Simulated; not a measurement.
In the unnamed program at the r²SCAN level (PAW), ZrS₂ in the CdI2 type structure (P-3m1) relaxes to a = 3.691 Å, c = 6.099 Å. Zr has 6 nearest neighbours from 2.57 Å (octahedral); S has 3 nearest neighbours from 2.57 Å (trigonal pyramidal). Its formation energy from the elements is -1.80 eV/atom, with no fitted shifts.

The Kohn–Sham gap is 1.37 eV (indirect). The valence maximum lies on the K–Γ line, 78 % of the way from K and the conduction minimum at L (3 equivalent valleys).

Measured, for comparison: gap (eV) 1.70 [fundamental, indirect; temperature not stated; as given in Miłosz Rybak, Tomasz Woźniak, Magdalena Birowska et al., Nanomaterials (2022), arXiv:2210.12074] against 1.37 (no spin–orbit coupling); a (Å) 3.662 [temperature not stated; as given in Torbjörn Björkman, The Journal of Chemical Physics (2014), arXiv:1406.2436] against 3.691; c (Å) 5.805 [temperature not stated; as given in Torbjörn Björkman, The Journal of Chemical Physics (2014), arXiv:1406.2436] against 6.099. The calculation is for a static lattice.

The r²SCAN relaxation kept the symmetry of its start. No spin polarisation was allowed. A crystal of weakly bound layers computed without a dispersion correction: the cell and the soft elastic constants depend strongly on that. The references are the lowest solids computed at this level, not always the standard phases. Spin–orbit coupling is left out wherever it is not named.

Potentials: the earlier of the program's two PAW sets. The files were generated under PBE; for other functionals the program regenerates the frozen cores, and for LDA and PBEsol the local potential too.
